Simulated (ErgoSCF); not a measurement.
**HF (hydrogen fluoride) at BHandH/aug-cc-pVDZ**

What is the energy change on altering one bond length of HF (hydrogen fluoride) at BHandH/aug-cc-pVDZ? 

Program for the calculation: ErgoSCF 3.8.

4 further runs of the same task are left out: 2 that didn't finish, 2 set aside as unsound or not needed.

**The experiment to reproduce.**

NIST CCCBDB quotes, for the gas: dipole moment 1.82 D.

The results are compared with them further down.

## 1. The system as given

The species is HF (2 atoms), meant as a singlet with charge 0. SMILES: `F`. The coordinates come from a PBE0-D4/def2-TZVP relaxation.

Bond lengths: F1–H2 0.920 Å.

## 2. A single-point energy at BHandH/aug-cc-pVDZ

geom.xyz

```xyz
2

F     -0.390000     0.144600    -0.196400
H      0.390000    -0.144600     0.196400
```

input.ego

```
set_nthreads(1)
spin_polarization = 0
basis = "aug-cc-pVDZ"
scf.max_number_of_iterations = 150
scf.output_mulliken_pop = 1
tmpdir = "."
scf.use_diagonalization = 1
XC.type = "HiCu"
molecule "geom.xyz"
run "BHandH"
```

On the command line:

```console
$ ergo < input.ego
```

Log, shortened:

```text
[...]
INDF Weighted mixed functional:
[...]
INSC Energy   1 =        -35.37884764587
[...]
INDE E_LUMO =          0.00413302706
[...]
INSC Energy  12 =        -99.92953047145  ( diff     -0.000000000002629 )
[...]
RESC CONVERGED after  12 iterations.
RESC FINAL ENERGY:        -99.92953047145
[...]
INSC SCF: dipole_moment_x [atomic units] =       0.62828930
INSC SCF: dipole_moment_y [atomic units] =      -0.23294834
INSC SCF: dipole_moment_z [atomic units] =       0.31640084
[...]
```

It took 3.3 s on 1 thread of Arm Neoverse V2, shared host; peak memory 0.26 GiB.

## 3. The distorted shape at the same level

geom.xyz

```xyz
2
FH
F     -0.546040     0.202455    -0.274980
H      0.390000    -0.144600     0.196400
```

ergo.in

```
set_nthreads("env")
molecule "geom.xyz"
tmpdir = "."
XC.type = "HiCu"
scf.max_number_of_iterations = 150
scf.use_diagonalization = 1
basis = "aug-cc-pVDZ"
scf.output_mulliken_pop = 1
run "BHandH"
```

On the command line:

```console
$ ergo ergo.in
```

Log, shortened:

```text
[...]
INDF Weighted mixed functional:
[...]
INSC Energy   1 =        -35.03745289942
[...]
INDE E_LUMO =         -0.01710736132
[...]
INSC Energy  13 =        -99.90229077839  ( diff      0.000000000000043 )
[...]
RESC CONVERGED after  13 iterations.
RESC FINAL ENERGY:        -99.90229077839
[...]
INSC SCF: dipole_moment_x [atomic units] =       0.74866339
INSC SCF: dipole_moment_y [atomic units] =      -0.27758333
INSC SCF: dipole_moment_z [atomic units] =       0.37701964
[...]
```

Run time: 3.6 s. Hardware: 1 thread of Arm Neoverse V2, shared host; peak memory 0.26 GiB.

## 4. Summary of results

Level: BHandH/aug-cc-pVDZ.

| quantity | value |
| --- | --- |
| first shape: total energy | -99.92953 Eh |
| first shape: dipole moment | 1.88 D |
| distorted shape: total energy | -99.90229 Eh |
| distorted shape: dipole moment | 2.24 D |
| energy change with the F1–H2 bond stretched from 0.920 to 1.104 Å | 0.741 eV |

With the F1–H2 bond stretched from 0.920 to 1.104 Å the energy rises by 0.74 eV (17.1 kcal/mol). The first shape isn't relaxed at this level, so the change isn't measured from a minimum. The measured dipole moment is 1.82 D (NIST CCCBDB); the computed value is 0.06 D (3 %) too high.
